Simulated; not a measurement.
# BSiH (singlet): inputs that go wrong at scale of all distances = 1.000

3 inputs are run for BSiH (singlet) as typed; the log has to tell whether the result can be used and what must change.

Computed with an electronic-structure code, Gaussian basis. Level: the settings change from run to run.

21 further runs of the same task are left out: 1 for a mislabelled method, 1 for a known fault of the program, 18 that didn't finish, 1 set aside as unsound or not needed.

## Step 1: The geometry

The geometry derives from a PBE0/def2-TZVP stationary point (not a proven minimum). All distances are scaled together.

3 atoms, charge 0, spin multiplicity 1.

Atoms are counted from 1 here; the program's logs count them from 0.

Bond lengths: Si1–B2 2.039 Å, Si1–H3 1.516 Å. Angles: B2–Si1–H3 180.0°.

## Step 2: Attempt 1

File in.yaml:

```yaml
crystal:
  periodic: [false, false, false]
  atoms:
    - {symbol: Si, position_ang: [0.000000, 0.000000, 0.174230]}
    - {symbol: B, position_ang: [0.000000, 0.000000, -1.864326]}
    - {symbol: H, position_ang: [0.000000, 0.000000, 1.690095]}
basis:
  gaussian: {orbitals: cc-pVTZ-DK}
correlation: {active_space: {ras: {orbitals: [4, 0, 68], electrons: 8, max_holes: 2, max_particles: 2}, fixed_orbitals: true}}
output: {forces: true}
```

The run is started by

```console
> dft run in.yaml --threads 1 --pin off --events-out ev --progress --plain --max-ram 2393MiB
```

What it wrote:

```text
Functional definition: HF
  name "HF"
  cite "Fock, Z. Phys. 61, 126 (1930) doi:10.1007/BF01340294"
  parent pbe
  exchange = exact_x
  correlation = 0
463 factors; integrals over basis functions are off by at most 1.3e-3 eV
mean field evaluation 1: about -8559.2244 eV, gradient 7.8e0 eV
mean field evaluation 2: about -8559.2253 eV, gradient 7.8e0 eV
mean field evaluation 4: about -8559.7073 eV, gradient 1.2e0 eV
mean field evaluation 8: about -8559.7317 eV, gradient 1.4e-1 eV
mean field evaluation 16: about -8555.1422 eV, gradient 1.2e1 eV
mean field evaluation 32: about -8559.7323 eV, gradient 1.2e-6 eV
mean field -8559.73230976 eV, -314.5643603886 hartree, gradient 3.0e-6 eV, S^2 0.000000; 5 other end points of the search recorded, 0 dependent functions left out
reference -8559.73230976 eV, -314.5643603886 hartree; 10, 10 occupied and 68, 68 virtual orbitals, 463 factors
Error: with vectors over 28117 determinants and the model space of their search the run needs 2.64 GiB of the host's memory, and 2.33 GiB are given
refused for memory
```

Wall time 1.1 s (1 thread of Arm Neoverse V1, shared host).

What is wrong: The program refused it for memory. The method needs more than --max-ram allows. Cure: a smaller space or basis, or more memory.

## Step 3: Attempt 2

File in.yaml:

```yaml
crystal:
  periodic: [false, false, false]
  atoms:
    - {symbol: Si, position_ang: [0.000000, 0.000000, 0.174230]}
    - {symbol: B, position_ang: [0.000000, 0.000000, -1.864326]}
    - {symbol: H, position_ang: [0.000000, 0.000000, 1.690095]}
basis:
  gaussian: {orbitals: 6-31G}
hamiltonian: {pseudopotentials: {relativity: none}}
correlation: {method: fic_mrcisd_q, electrons: valence, active_space: {window: {electrons: 2, orbitals: 2}}}
accuracy: high
scf: {lower_state_search: full}
symmetry: c1
```

Same command.

What it wrote:

```text
Error: YAML parse error: error: line 13 column 1: unknown field `symmetry`, expected one of crystal, accuracy, basis, kpoints, hamiltonian, magnetization, projection, total_charge, correlation, batch, efield, external_charges, scf, relax, neb, saddle, md, ramp, phonons, dielectric, real_time, elastic, magnetic_configurations, gw, evaluate, workflow, output, checkpoint, execution
  --> <input>:13:1
   |
11 | accuracy: high
12 | scf: {lower_state_search: full}
13 | symmetry: c1
   | ^ unknown field `symmetry`, expected one of crystal, accuracy, basis, kpoints, hamiltonian, magnetization, projection, total_charge, correlation, batch, efield, external_charges, scf, relax, neb, saddle, md, ramp, phonons, dielectric, real_time, elastic, magnetic_configurations, gw, evaluate, workflow, output, checkpoint, execution
```

It took 0.03 s on 1 thread of Arm Neoverse V1, shared host.

**Diagnosis.** The run was refused. The input holds a key that the program doesn't read here. Fix: remove it or spell it as the reference does.

## Step 4: Attempt 3

File in.yaml:

```yaml
crystal:
  periodic: [false, false, false]
  atoms:
    - {symbol: Si, position_ang: [0.000000, 0.000000, 0.174230]}
    - {symbol: B, position_ang: [0.000000, 0.000000, -1.864326]}
    - {symbol: H, position_ang: [0.000000, 0.000000, 1.690095]}
basis:
  gaussian: {orbitals: def2-SVPD}
correlation: {method: fic_mrcisd_q, electrons: all, active_space: {window: {electrons: 2, orbitals: 2}, states: [{multiplicity: 1, weights: [1, 1]}], root: 2}}
accuracy: high
```

Launched as before.

What it wrote:

```text
Error: the active space averages no state 2, counted from zero
```

Run time: 0.03 s. Hardware: 1 thread of Arm Neoverse V1, shared host.

Diagnosis: The run was refused. The root asked for lies beyond the states averaged. Fix: average more states or name a lower root.

## Step 5: How the runs ended

| attempt | level | ended | cause | time |
| --- | --- | --- | --- | --- |
| 1 | CISD/cc-pVTZ-DK | out of memory | the method needs more than --max-ram allows | 1.1 s |
| 2 | MRCISD+Q(2,2)/6-31G | refused | the input holds a key that the program doesn't read here | 0.03 s |
| 3 | MRCISD+Q(2,2)/def2-SVPD | refused | the root asked for lies beyond the states averaged | 0.03 s |

1 out of memory, 2 refused.
